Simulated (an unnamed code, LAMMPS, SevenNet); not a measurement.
## How well does each level of theory give the surface energy (computed: mean of the (100), (110) and (111) faces) of bcc W?

Reference value: 3.27 J/m² (measured, temperature not stated, averaged over many facets (from liquid surface tension), sources range from 3.27 to 3.68; as tabulated in Bhattarai et al. (2019), arXiv:1904.00263).

**Question.** What do EAM W_zhou.eam.alloy, Morse jacobson2022, SevenNet-0, LDA, PBE, PBEsol give, and how far is each from the reference?

**Answer.** 
```
level (code)                   value (J/m²)  difference (%)
-----------------------------  ------------  --------------
EAM W_zhou.eam.alloy (LAMMPS)          2.96            -9.5
Morse jacobson2022 (LAMMPS)            7.74            +137
SevenNet-0 (SevenNet)                  4.07             +24
LDA (unnamed code)                           4.01             +23
PBE (unnamed code)                           3.60           +10.1
PBEsol (unnamed code)                        3.93             +20
```

Leaving aside Morse jacobson2022, a pair potential fitted to the lattice constant, cohesive energy and bulk modulus, not to surfaces: With a margin of 12.7 % (twice that across the reference) picked here for doubts on the reference and the settings, and for temperature and zero-point motion, no single level can be named the closest. Within 30 %: EAM W_zhou.eam.alloy, SevenNet-0, LDA, PBE, PBEsol.

Density-functional levels without +SOC have no spin–orbit coupling. Computed faces are unreconstructed. Morse jacobson2022: pair potentials favour close packing, so symmetry can be all that holds this lattice. Each level is taken at its own relaxed cell. The unnamed code's density-functional and Hartree–Fock values are scalar-relativistic unless marked +SOC, with PAW data made under PBE.

Empirical potentials (EAM W_zhou.eam.alloy, Morse jacobson2022) are fitted to chosen data, which need not cover the solid at hand: agreement can be built in, and what lay outside the fit can be far off. Machine-learned potentials (SevenNet-0) are trained on DFT data, which may include these solids.

Differences are worked out from the printed values.

The unnamed code is a quantum-chemistry and plane-wave program.
